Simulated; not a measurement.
# B₂O+ (doublet): inputs that go wrong

3 inputs are run for B₂O+ (doublet) as typed; the log has to tell whether the result can be used and what must change.

Method: the settings change from run to run; program: unnamed code, Gaussian basis.

26 further runs of the same task are left out: 9 for a known fault of the program, 1 for a mislabelled method, 7 that didn't finish, 9 set aside as unsound or not needed.

### Step 1. The geometry

The geometry is a PBE0/def2-TZVP stationary point (not a proven minimum) of the parent state, kept for this charge and spin.

3 atoms, charge 1, spin multiplicity 2.

Atoms are counted from 1 here; the program's logs count them from 0.

Bond lengths: B1–O2 1.329 Å, O2–B3 1.303 Å. Angles: B1–O2–B3 180.0°.

As a file:

```
B     0.0000    0.0000    1.3205
O     0.0000    0.0000   -0.0086
B     0.0000    0.0000   -1.3119
```

### Step 2. Try 1

File in.yaml:

```yaml
crystal:
  periodic: [false, false, false]
  atoms:
    - {symbol: B, position_ang: [0.000000, 0.000000, 1.320500]}
    - {symbol: O, position_ang: [0.000000, 0.000000, -0.008600]}
    - {symbol: B, position_ang: [0.000000, 0.000000, -1.311900]}
basis:
  gaussian: {orbitals: cc-pVDZ}
total_charge: 1
magnetization: {spin_polarized: false, initial_magnetization: 1}
correlation: {method: sc_nevpt2, electrons: outside_noble_gas, active_space: {window: {electrons: 1, orbitals: 4}}}
scf: {lower_state_search: off}
output: {forces: true}
```

On the command line:

```console
> dft run in.yaml --threads 1 --pin off --events-out ev --progress --plain --max-ram 2393MiB
```

Log:

```text
Functional definition: HF
  name "HF"
  cite "Fock, Z. Phys. 61, 126 (1930) doi:10.1007/BF01340294"
  parent pbe
  exchange = exact_x
  correlation = 0
these checks for a lower state are left out or cut short: stability, starts, cluster_reference, orbital_swaps, neighbouring_geometries, increment
393 factors; integrals over basis functions are off by at most 7.0e-4 eV
mean field evaluation 1: about -3361.8876 eV, gradient 6.0e1 eV
mean field evaluation 2: about -3361.9503 eV, gradient 5.9e1 eV
mean field evaluation 4: about -3368.8140 eV, gradient 3.1e0 eV
mean field evaluation 8: about -3369.1033 eV, gradient 3.0e0 eV
mean field evaluation 16: about -3369.5743 eV, gradient 2.4e-1 eV
mean field -3369.57666898 eV, -123.8296586041 hartree, gradient 2.9e-6 eV, S^2 0.750000; 0 other end points of the search recorded, 0 dependent functions left out
reference -3369.57666898 eV, -123.8296586041 hartree; 9, 8 occupied and 33, 34 virtual orbitals, 393 factors
state -3369.57666898 eV, -123.8296586041 hartree
state -3369.57666898 eV, -123.8296586041 hartree; corrected -3376.72205974 eV, -124.0922468709 hartree
WARN: 3 active orbitals are nearly empty or full. The corrections depend on them more than the energy does, and are more stable in an active space without them
the calculation of the forces begins
Error: an active orbital is full or empty, and SC-NEVPT2 has no forces then: leave it out of the active space
```

Wall time 0.24 s (1 thread of Intel Xeon 6975P-C, shared host).

Diagnosis: The run stopped with an error. It says: «an active orbital is full or empty, and SC-NEVPT2 has no forces then: leave it out of the active space». Cure: drop the forces, or choose an active space whose orbitals are all partly filled.

### Step 3. Try 2

File in.yaml:

```yaml
crystal:
  periodic: [false, false, false]
  atoms:
    - {symbol: B, position_ang: [0.000000, 0.000000, 1.320500]}
    - {symbol: O, position_ang: [0.000000, 0.000000, -0.008600]}
    - {symbol: B, position_ang: [0.000000, 0.000000, -1.311900]}
basis:
  gaussian: {orbitals: cc-pVDZ}
total_charge: 1
magnetization: {spin_polarized: false, initial_magnetization: 1}
correlation: {active_space: {window: {electrons: 3, orbitals: 3}, states: [{multiplicity: 2, weights: [1, 1]}], root: 5}}
accuracy: high
scf: {lower_state_search: off}
```

Same command.

Log:

```text
Error: the active space averages no state 5, counted from zero
```

Wall time 0.03 s (1 thread of Intel Xeon 6975P-C, shared host).

Diagnosis: The run was refused. The root asked for lies beyond the states averaged. To mend it, average more states or name a lower root.

### Step 4. Try 3

File in.yaml:

```yaml
crystal:
  periodic: [false, false, false]
  atoms:
    - {symbol: B, position_ang: [0.000000, 0.000000, 1.320500]}
    - {symbol: O, position_ang: [0.000000, 0.000000, -0.008600]}
    - {symbol: B, position_ang: [0.000000, 0.000000, -1.311900]}
basis:
  gaussian: {orbitals: cc-pVDZ}
total_charge: 1
correlation: {method: fic_mrcisd_q, electrons: all, active_space: {window: {electrons: 3, orbitals: 3}}}
accuracy: high
scf: {lower_state_search: full}
magnetization: {spin_polarized: true, initial_magnetization: 1}
```

The command is unchanged.

Log:

```text
Error: invalid value for `correlation.active_space`: it starts from restricted Hartree–Fock orbitals; set hamiltonian.xc: hf without magnetization.spin_polarized
```

Run time: 0.03 s. Hardware: 1 thread of Intel Xeon 6975P-C, shared host.

**Diagnosis.** The run was refused. An active space is asked on unrestricted orbitals. Fix: drop spin_polarized: true.

### Step 5. Summary

| try | level | ended | cause | time |
| --- | --- | --- | --- | --- |
| 1 | NEVPT2(1,4)/cc-pVDZ | stopped by an error | an active orbital is full or empty, and SC-NEVPT2 has no forces then: leave it out of the active space | 0.24 s |
| 2 | CASSCF(3,3)/cc-pVDZ | refused | the root asked for lies beyond the states averaged | 0.03 s |
| 3 | MRCISD+Q(3,3)/cc-pVDZ | refused | an active space is asked on unrestricted orbitals | 0.03 s |

1 stopped by an error, 2 refused.
